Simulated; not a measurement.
**Ge, first-principles data**

Ge:
```
Ge
1.0
    0.00000     2.83668     2.83668
    2.83668     0.00000     2.83668
    2.83668     2.83668     0.00000
Ge
2
Direct
  0.50000   0.50000   0.50000
  0.75000   0.75000   0.75000
```

Space group Fd-3m (No. 227), diamond; conventional cell a = b = c = 5.673 Å, α = β = γ = 90.00°.

Method: plane-wave PAW r²SCAN. The cell and atoms are relaxed at this level. Other levels are named where they apply.

Cell and energy:

| Item | Result |
|---|---|
| Volume per atom | 22.83 Å³ |
| Density | 5.28 g/cm³ |

Electronic structure:

| Item | Value |
|---|---|
| Band gap | 0.36 eV (direct) |
| Valence-band maximum | at Γ |
| Conduction-band minimum | at Γ |
| Electron effective mass | 0.017 mₑ (isotropic) |
| Electron effective mass with spin–orbit coupling | 0.015 mₑ (isotropic) |
| Hole effective mass, band 1 of 3 at the edge | 0.21 along [100], 1.6 along [110], 0.51 along [111] (mₑ) |
| Hole effective mass, band 2 of 3 at the edge | 0.21 along [100], 0.21 along [110], 0.51 along [111] (mₑ) |
| Hole effective mass, band 3 of 3 at the edge | 0.017 along [100], 0.016 along [110], 0.015 along [111] (mₑ) |
| Hole effective mass with spin–orbit coupling, band 1 of 2 at the edge | 0.20 along [100], 0.37 along [110], 0.50 along [111] (mₑ) |
| Hole effective mass with spin–orbit coupling, band 2 of 2 at the edge | 0.018 along [100], 0.018 along [110], 0.017 along [111] (mₑ) |
| HSE06 gap on the r²SCAN cell | 0.78 eV |
| Gap with spin–orbit coupling | 0.27 eV |
| Z2 indices of the occupied bands with spin–orbit coupling | 0;(000) |

Mechanics:

| Property | Result |
|---|---|
| Bulk modulus (Birch–Murnaghan fit) | 70.7 GPa |
| Pressure derivative B′ | 5.0 |
| Elastic constants (relaxed ions, GPa) | C11 = 127, C12 = 44.0, C44 = 67.5 |
| Mechanical stability | stable (all eigenvalues of C positive) |
| Hill bulk and shear moduli | 71.8 and 55.6 GPa |
| Young's modulus | 133 GPa |
| Poisson's ratio | 0.19 |
| Debye temperature from the elastic constants | 376 K |

Phonons:

| Quantity | Value |
|---|---|
| Highest zone-centre frequency | 297 cm⁻¹ |
| Zone-centre stability | no imaginary mode at Γ |
| Dynamical stability on the path | stable (no imaginary branch) |
| Zero-point energy | 35.5 meV/atom |
| Vibrational entropy at 300 K | 31.3 J/(K·mol of atoms) |

Measured values beside these (the calculation is for a static lattice, so differences also hold thermal and zero-point effects unless the basis says static lattice):

| quantity | measured | r²SCAN | basis and source |
|---|---|---|---|
| gap (eV) | 0.79 | 0.36 (0.27 with spin–orbit coupling); HSE06 0.78 | static lattice; measured zero-point renormalisation of 52 meV added back; as given in Anna Miglio, Véronique Brousseau-Couture, Emile Godbout et al., npj Computational Materials (2020), arXiv:2011.12765 |
| a (Å) | 5.644 | 5.673 | static lattice; 0 K; static lattice: zero-point anharmonic expansion removed; as given in Daniel Mejia-Rodriguez, S. B. Trickey, Physical review. B. (2018), arXiv:1807.09216 |
| B₀ (GPa) | 77.3 | 70.7 | static lattice; 0 K; low-temperature value with the zero-point effect removed; as given in arXiv:2110.11888 |
| K_Hill (GPa) | 75.8 | 71.8 | temperature not stated; as given in Cormac Toher, Corey Oses, Jose J. Plata et al., Physical Review Materials (2017), arXiv:1611.05714 |
| G_Hill (GPa) | 55.3 | 55.6 | temperature not stated; as given in Cormac Toher, Corey Oses, Jose J. Plata et al., Physical Review Materials (2017), arXiv:1611.05714 |
| C11 (GPa) | 131 | 127 | 0 K or low temperature; as given in arXiv:2110.11888 |
| C12 (GPa) | 49.0 | 44.0 | 0 K or low temperature; as given in arXiv:2110.11888 |
| C44 (GPa) | 68.0 | 67.5 | 0 K or low temperature; as given in arXiv:2110.11888 |

The cell was relaxed with r²SCAN under the symmetry of its start. Spin–orbit coupling is left out wherever it is not named.

Potentials: the later of the program's two PAW sets.
